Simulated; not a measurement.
**PNHO (doublet): PBE, BLYP, r2SCAN, B97M-V, PBE0, B3LYP, wB97M-V, B2PLYP over vertical spin and charge gaps, def2-QZVPP**

How well do these functionals follow the top wave-function level for PNHO (doublet) over vertical spin and charge gaps?

Program: an electronic-structure code, Gaussian basis. Level of theory: def2-QZVPP, all electrons in the functionals, frozen cores in the correlation of double hybrids and RPA. These are calculated values, not measurements.

The runs, in order: PBE, BLYP, r2SCAN, B97M-V, PBE0, B3LYP, wB97M-V, B2PLYP, at charge 0, doublet; charge 0, quartet; charge 1, singlet; charge 1, triplet.

2 further runs of the same task are left out: 2 set aside as unsound or not needed.

## 1. What is computed

The geometry is a PBE0/def2-TZVP stationary point (not a proven minimum).

4 atoms, charge 0, spin multiplicity 2.

Atoms are counted from 1 here; the program's logs count them from 0.

Bond lengths: N1–P2 1.551 Å, N1–H4 1.015 Å, P2–O3 1.467 Å. Angles: P2–N1–H4 117.5°, N1–P2–O3 126.9°.

No dispersion term is added; B97M-V, wB97M-V hold VV10 nonlocal correlation. B3LYP takes the VWN-RPA correlation.

The geometry shown and the zero of energy belong to the point charge 0, doublet. The yardstick, UCCSD(T), and other wave-function levels (R restricted, U unrestricted, valence and pair active spaces) come from earlier runs.

## 2. PBE, charge 0, doublet

The input, in.yaml:

```yaml
crystal:
  periodic: [false, false, false]
  atoms:
    - {symbol: N, position_ang: [0.000000, -0.385084, 1.371493]}
    - {symbol: P, position_ang: [0.000000, 0.327392, -0.005904]}
    - {symbol: O, position_ang: [0.000000, -0.309237, -1.327958]}
    - {symbol: H, position_ang: [0.000000, 0.199224, 2.201813]}
basis:
  gaussian: {orbitals: "def2-QZVPP.json"}
magnetization: {spin_polarized: true, initial_magnetization: 1}
hamiltonian: {xc: {name: PBE}}
output: {orbitals: {seedname: orbitals}}
```

Launch:

```
> dft run in.yaml --threads 1 --pin off --events-out ev --progress --plain --max-ram 2393MiB
```

The log of the run, cut to the lines that bear on the results:

```text
Functional definition: PBE
  name "PBE"
  cite "Perdew, Burke & Ernzerhof, Phys. Rev. Lett. 77, 3865 (1996) doi:10.1103/PhysRevLett.77.3865"
  parent pbe
[...]
757 factors; their error is unknown
[...]
mean field -12835.75162661 eV, -471.7051718929 hartree, gradient 2.8e-5 eV, S^2 0.753131; 0 other end points of the search recorded, 0 dependent functions left out
reference -12835.75165903 eV, -471.7051730844 hartree; 16, 15 occupied and 198, 199 virtual orbitals, 757 factors
Total energy: -12835.75165903 eV, -471.7051730844 hartree
```

Wall time 5.5 s (1 thread of Arm Neoverse V2, shared host).

From the report: ⟨S²⟩ of the determinant 0.753 (pure doublet: 0.75).

## 3. PBE, charge 0, quartet

Changes to in.yaml since step 2:

```diff
@@ -9,3 +9,3 @@
   gaussian: {orbitals: "def2-QZVPP.json"}
-magnetization: {spin_polarized: true, initial_magnetization: 1}
+magnetization: {spin_polarized: true, initial_magnetization: 3}
 hamiltonian: {xc: {name: PBE}}
```

Launched as before.

The log of the run, cut to the lines that bear on the results:

```text
Functional definition: PBE
  name "PBE"
  cite "Perdew, Burke & Ernzerhof, Phys. Rev. Lett. 77, 3865 (1996) doi:10.1103/PhysRevLett.77.3865"
  parent pbe
[...]
757 factors; their error is unknown
[...]
mean field -12831.45087839 eV, -471.5471223112 hartree, gradient 8.2e-6 eV, S^2 3.756817; 4 other end points of the search recorded, 0 dependent functions left out
reference -12831.45091371 eV, -471.5471236090 hartree; 17, 14 occupied and 197, 200 virtual orbitals, 757 factors
Total energy: -12831.45091371 eV, -471.5471236090 hartree
```

Run time: 14 s. Hardware: 1 thread of Arm Neoverse V2, shared host; peak memory 0.38 GiB.

From the report: ⟨S²⟩ of the determinant 3.757 (pure quartet: 3.75).

From charge 0, doublet: +4.301 eV.

## 4. PBE, charge 1, singlet

Changes to in.yaml since step 3:

```diff
@@ -9,3 +9,4 @@
   gaussian: {orbitals: "def2-QZVPP.json"}
-magnetization: {spin_polarized: true, initial_magnetization: 3}
+total_charge: 1
+magnetization: {spin_polarized: true, initial_magnetization: 0}
 hamiltonian: {xc: {name: PBE}}
```

Same command.

The log of the run, cut to the lines that bear on the results:

```text
Functional definition: PBE
  name "PBE"
  cite "Perdew, Burke & Ernzerhof, Phys. Rev. Lett. 77, 3865 (1996) doi:10.1103/PhysRevLett.77.3865"
  parent pbe
[...]
757 factors; their error is unknown
[...]
mean field -12825.39237457 eV, -471.3244764023 hartree, gradient 7.8e-6 eV, S^2 0.000000; 8 other end points of the search recorded, 0 dependent functions left out
reference -12825.39240502 eV, -471.3244775214 hartree; 15, 15 occupied and 199, 199 virtual orbitals, 757 factors
Total energy: -12825.39240502 eV, -471.3244775214 hartree
```

Run time: 21 s. Hardware: 1 thread of Arm Neoverse V2, shared host; peak memory 0.39 GiB.

From the report: ⟨S²⟩ of the determinant 0.000 (pure singlet: 0.00).

From charge 0, doublet: +10.359 eV.

## 5. PBE, charge 1, triplet

Changes to in.yaml since step 4:

```diff
@@ -10,3 +10,3 @@
 total_charge: 1
-magnetization: {spin_polarized: true, initial_magnetization: 0}
+magnetization: {spin_polarized: true, initial_magnetization: 2}
 hamiltonian: {xc: {name: PBE}}
```

Same command.

The log of the run, cut to the lines that bear on the results:

```text
Functional definition: PBE
  name "PBE"
  cite "Perdew, Burke & Ernzerhof, Phys. Rev. Lett. 77, 3865 (1996) doi:10.1103/PhysRevLett.77.3865"
  parent pbe
[...]
757 factors; their error is unknown
[...]
mean field -12824.37929923 eV, -471.2872465703 hartree, gradient 1.8e-5 eV, S^2 2.012074; 4 other end points of the search recorded, 0 dependent functions left out
reference -12824.37932893 eV, -471.2872476617 hartree; 16, 14 occupied and 198, 200 virtual orbitals, 757 factors
Total energy: -12824.37932893 eV, -471.2872476617 hartree
```

Run time: 13 s. Hardware: 1 thread of Arm Neoverse V2, shared host; peak memory 0.38 GiB.

From the report: ⟨S²⟩ of the determinant 2.012 (pure triplet: 2.00).

From charge 0, doublet: +11.372 eV.

## 6. BLYP, charge 0, doublet

Changes to in.yaml since step 5:

```diff
@@ -9,5 +9,3 @@
   gaussian: {orbitals: "def2-QZVPP.json"}
-total_charge: 1
-magnetization: {spin_polarized: true, initial_magnetization: 2}
-hamiltonian: {xc: {name: PBE}}
-output: {orbitals: {seedname: orbitals}}
+magnetization: {spin_polarized: true, initial_magnetization: 1}
+hamiltonian: {xc: {name: BLYP}}
```

The command is unchanged.

The log of the run, cut to the lines that bear on the results:

```text
Functional definition: BLYP
  name "BLYP"
  cite "Becke, Phys. Rev. A 38, 3098 (1988) doi:10.1103/PhysRevA.38.3098"
  cite "Lee, Yang & Parr, Phys. Rev. B 37, 785 (1988) doi:10.1103/PhysRevB.37.785"
[...]
757 factors; their error is unknown
[...]
mean field -12843.42867629 eV, -471.9872982649 hartree, gradient 3.6e-5 eV, S^2 0.752903; 0 other end points of the search recorded, 0 dependent functions left out
reference -12843.42894800 eV, -471.9873082503 hartree; 16, 15 occupied and 198, 199 virtual orbitals, 757 factors
Total energy: -12843.42894800 eV, -471.9873082503 hartree
```

Run time: 5.5 s. Hardware: 1 thread of Arm Neoverse V2, shared host.

From the report: ⟨S²⟩ of the determinant 0.753 (pure doublet: 0.75).

## 7. BLYP, charge 0, quartet

Changes to in.yaml since step 6:

```diff
@@ -9,3 +9,3 @@
   gaussian: {orbitals: "def2-QZVPP.json"}
-magnetization: {spin_polarized: true, initial_magnetization: 1}
+magnetization: {spin_polarized: true, initial_magnetization: 3}
 hamiltonian: {xc: {name: BLYP}}
```

The command is unchanged.

The log of the run, cut to the lines that bear on the results:

```text
Functional definition: BLYP
  name "BLYP"
  cite "Becke, Phys. Rev. A 38, 3098 (1988) doi:10.1103/PhysRevA.38.3098"
  cite "Lee, Yang & Parr, Phys. Rev. B 37, 785 (1988) doi:10.1103/PhysRevB.37.785"
[...]
757 factors; their error is unknown
[...]
mean field -12839.08342350 eV, -471.8276131704 hartree, gradient 1.2e-5 eV, S^2 3.757059; 5 other end points of the search recorded, 0 dependent functions left out
reference -12839.08370090 eV, -471.8276233645 hartree; 17, 14 occupied and 197, 200 virtual orbitals, 757 factors
Total energy: -12839.08370090 eV, -471.8276233645 hartree
```

Wall time 18 s (1 thread of Arm Neoverse V2, shared host); peak memory 0.38 GiB.

From the report: ⟨S²⟩ of the determinant 3.757 (pure quartet: 3.75).

From charge 0, doublet: +4.345 eV.

## 8. BLYP, charge 1, singlet

Changes to in.yaml since step 7:

```diff
@@ -9,3 +9,4 @@
   gaussian: {orbitals: "def2-QZVPP.json"}
-magnetization: {spin_polarized: true, initial_magnetization: 3}
+total_charge: 1
+magnetization: {spin_polarized: true, initial_magnetization: 0}
 hamiltonian: {xc: {name: BLYP}}
```

Same command.

The log of the run, cut to the lines that bear on the results:

```text
Functional definition: BLYP
  name "BLYP"
  cite "Becke, Phys. Rev. A 38, 3098 (1988) doi:10.1103/PhysRevA.38.3098"
  cite "Lee, Yang & Parr, Phys. Rev. B 37, 785 (1988) doi:10.1103/PhysRevB.37.785"
[...]
757 factors; their error is unknown
[...]
mean field -12833.18325128 eV, -471.6107858407 hartree, gradient 1.4e-5 eV, S^2 0.000000; 8 other end points of the search recorded, 0 dependent functions left out
reference -12833.18350465 eV, -471.6107951518 hartree; 15, 15 occupied and 199, 199 virtual orbitals, 757 factors
Total energy: -12833.18350465 eV, -471.6107951518 hartree
```

It took 24 s on 1 thread of Arm Neoverse V2, shared host; peak memory 0.38 GiB.

From the report: ⟨S²⟩ of the determinant 0.000 (pure singlet: 0.00).

From charge 0, doublet: +10.245 eV.

## 9. BLYP, charge 1, triplet

Changes to in.yaml since step 8:

```diff
@@ -10,3 +10,3 @@
 total_charge: 1
-magnetization: {spin_polarized: true, initial_magnetization: 0}
+magnetization: {spin_polarized: true, initial_magnetization: 2}
 hamiltonian: {xc: {name: BLYP}}
```

Same command.

The log of the run, cut to the lines that bear on the results:

```text
Functional definition: BLYP
  name "BLYP"
  cite "Becke, Phys. Rev. A 38, 3098 (1988) doi:10.1103/PhysRevA.38.3098"
  cite "Lee, Yang & Parr, Phys. Rev. B 37, 785 (1988) doi:10.1103/PhysRevB.37.785"
[...]
757 factors; their error is unknown
[...]
mean field -12832.20128533 eV, -471.5746992574 hartree, gradient 1.4e-5 eV, S^2 2.012463; 4 other end points of the search recorded, 0 dependent functions left out
reference -12832.20153294 eV, -471.5747083571 hartree; 16, 14 occupied and 198, 200 virtual orbitals, 757 factors
Total energy: -12832.20153294 eV, -471.5747083571 hartree
```

It took 14 s on 1 thread of Arm Neoverse V2, shared host; peak memory 0.38 GiB.

From the report: ⟨S²⟩ of the determinant 2.012 (pure triplet: 2.00).

From charge 0, doublet: +11.227 eV.

## 10. r2SCAN, charge 0, doublet

Changes to in.yaml since step 9:

```diff
@@ -9,4 +9,3 @@
   gaussian: {orbitals: "def2-QZVPP.json"}
-total_charge: 1
-magnetization: {spin_polarized: true, initial_magnetization: 2}
-hamiltonian: {xc: {name: BLYP}}
+magnetization: {spin_polarized: true, initial_magnetization: 1}
+hamiltonian: {xc: {name: r2SCAN}}
```

Launched as before.

The log of the run, cut to the lines that bear on the results:

```text
Functional definition: r2SCAN
  name "r2SCAN"
  cite "Furness, Kaplan, Ning, Perdew & Sun, J. Phys. Chem. Lett. 11, 8208 (2020) doi:10.1021/acs.jpclett.0c02405"
  cite "Furness, Kaplan, Ning, Perdew & Sun, J. Phys. Chem. Lett. 11, 9248 (2020) doi:10.1021/acs.jpclett.0c03077"
  parent r2scan
[...]
757 factors; their error is unknown
[...]
mean field -12841.19615281 eV, -471.9052545403 hartree, gradient 8.0e-5 eV, S^2 0.757794; 0 other end points of the search recorded, 0 dependent functions left out
reference -12841.19616370 eV, -471.9052549407 hartree; 16, 15 occupied and 198, 199 virtual orbitals, 757 factors
Total energy: -12841.19616370 eV, -471.9052549407 hartree
```

It took 12 s on 1 thread of Arm Neoverse V2, shared host; peak memory 0.27 GiB.

From the report: ⟨S²⟩ of the determinant 0.758 (pure doublet: 0.75).

## 11. r2SCAN, charge 0, quartet

Changes to in.yaml since step 10:

```diff
@@ -9,3 +9,3 @@
   gaussian: {orbitals: "def2-QZVPP.json"}
-magnetization: {spin_polarized: true, initial_magnetization: 1}
+magnetization: {spin_polarized: true, initial_magnetization: 3}
 hamiltonian: {xc: {name: r2SCAN}}
```

Same command.

The log of the run, cut to the lines that bear on the results:

```text
Functional definition: r2SCAN
  name "r2SCAN"
  cite "Furness, Kaplan, Ning, Perdew & Sun, J. Phys. Chem. Lett. 11, 8208 (2020) doi:10.1021/acs.jpclett.0c02405"
  cite "Furness, Kaplan, Ning, Perdew & Sun, J. Phys. Chem. Lett. 11, 9248 (2020) doi:10.1021/acs.jpclett.0c03077"
  parent r2scan
[...]
757 factors; their error is unknown
[...]
mean field -12837.11534870 eV, -471.7552877553 hartree, gradient 3.5e-5 eV, S^2 3.765847; 4 other end points of the search recorded, 0 dependent functions left out
reference -12837.11536073 eV, -471.7552881976 hartree; 17, 14 occupied and 197, 200 virtual orbitals, 757 factors
Total energy: -12837.11536073 eV, -471.7552881976 hartree
```

Wall time 30 s (1 thread of Arm Neoverse V2, shared host); peak memory 0.43 GiB.

From the report: ⟨S²⟩ of the determinant 3.766 (pure quartet: 3.75).

From charge 0, doublet: +4.081 eV.

## 12. r2SCAN, charge 1, singlet

Changes to in.yaml since step 11:

```diff
@@ -9,3 +9,4 @@
   gaussian: {orbitals: "def2-QZVPP.json"}
-magnetization: {spin_polarized: true, initial_magnetization: 3}
+total_charge: 1
+magnetization: {spin_polarized: true, initial_magnetization: 0}
 hamiltonian: {xc: {name: r2SCAN}}
```

Same command.

The log of the run, cut to the lines that bear on the results:

```text
Functional definition: r2SCAN
  name "r2SCAN"
  cite "Furness, Kaplan, Ning, Perdew & Sun, J. Phys. Chem. Lett. 11, 8208 (2020) doi:10.1021/acs.jpclett.0c02405"
  cite "Furness, Kaplan, Ning, Perdew & Sun, J. Phys. Chem. Lett. 11, 9248 (2020) doi:10.1021/acs.jpclett.0c03077"
  parent r2scan
[...]
757 factors; their error is unknown
[...]
mean field -12830.60126599 eV, -471.5158996311 hartree, gradient 6.9e-6 eV, S^2 0.080964; 8 other end points of the search recorded, 0 dependent functions left out
reference -12830.60127627 eV, -471.5159000089 hartree; 15, 15 occupied and 199, 199 virtual orbitals, 757 factors
Total energy: -12830.60127627 eV, -471.5159000089 hartree
```

Wall time 65 s (1 thread of Arm Neoverse V2, shared host); peak memory 0.5 GiB.

From the report: ⟨S²⟩ of the determinant 0.081 (pure singlet: 0.00).

From charge 0, doublet: +10.595 eV.

## 13. r2SCAN, charge 1, triplet

Changes to in.yaml since step 12:

```diff
@@ -10,3 +10,3 @@
 total_charge: 1
-magnetization: {spin_polarized: true, initial_magnetization: 0}
+magnetization: {spin_polarized: true, initial_magnetization: 2}
 hamiltonian: {xc: {name: r2SCAN}}
```

Same command.

The log of the run, cut to the lines that bear on the results:

```text
Functional definition: r2SCAN
  name "r2SCAN"
  cite "Furness, Kaplan, Ning, Perdew & Sun, J. Phys. Chem. Lett. 11, 8208 (2020) doi:10.1021/acs.jpclett.0c02405"
  cite "Furness, Kaplan, Ning, Perdew & Sun, J. Phys. Chem. Lett. 11, 9248 (2020) doi:10.1021/acs.jpclett.0c03077"
  parent r2scan
[...]
757 factors; their error is unknown
[...]
mean field -12829.84650152 eV, -471.4881625487 hartree, gradient 1.4e-5 eV, S^2 2.032734; 4 other end points of the search recorded, 0 dependent functions left out
reference -12829.84651181 eV, -471.4881629267 hartree; 16, 14 occupied and 198, 200 virtual orbitals, 757 factors
Total energy: -12829.84651181 eV, -471.4881629267 hartree
```

Wall time 30 s (1 thread of Arm Neoverse V2, shared host); peak memory 0.44 GiB.

From the report: ⟨S²⟩ of the determinant 2.033 (pure triplet: 2.00).

From charge 0, doublet: +11.350 eV.

[end of part 1 of 3]
